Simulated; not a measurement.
We consider 1T (CdI2-type) HfSe2, described by PBE (plane waves, PAW).

Run with plane-wave cutoff 520 eV, 12×12×6 k mesh (along the axes of the cell as run), Fermi–Dirac smearing 0.01 eV, scalar-relativistic PAW data made under PBE.

Computed at the level's own relaxed cell.

Problem. Estimate the volume per atom, smallest direct gap on the k points sampled, c axis length, bulk modulus B0 and equilibrium lattice constant a that the calculation returns.

Solution. 
- volume per atom: 29.08 Å³/atom
- smallest direct gap on the k points sampled: 1.48 eV
- c axis length: 7.023 Å
- bulk modulus B0: 2.69 GPa
- equilibrium lattice constant a: 3.773 Å

Measured, for comparison: lattice parameter c 6.153 Å (temperature not stated, zero-point anharmonic expansion removed (computed with revB86b-DF2); no thermal correction; as tabulated in Björkman (2014), arXiv:1406.2436); lattice constant a 3.748 Å (temperature not stated, no zero-point or thermal correction; as tabulated in Björkman (2014), arXiv:1406.2436). Computed (rounded) less measured: lattice parameter c +14.1 %, lattice constant a +0.7 %.

Note: for a layered or molecular solid the relaxed cell lies over 5 % above the published volume, where the minimum can be shallow; the cell comes from a level without a dispersion term, which matters for the spacing of layers, chains or molecules; the bulk modulus comes from volumes at which shape and atoms were relaxed.

Spin–orbit coupling is not included.

Static lattice: no zero-point or thermal effects.
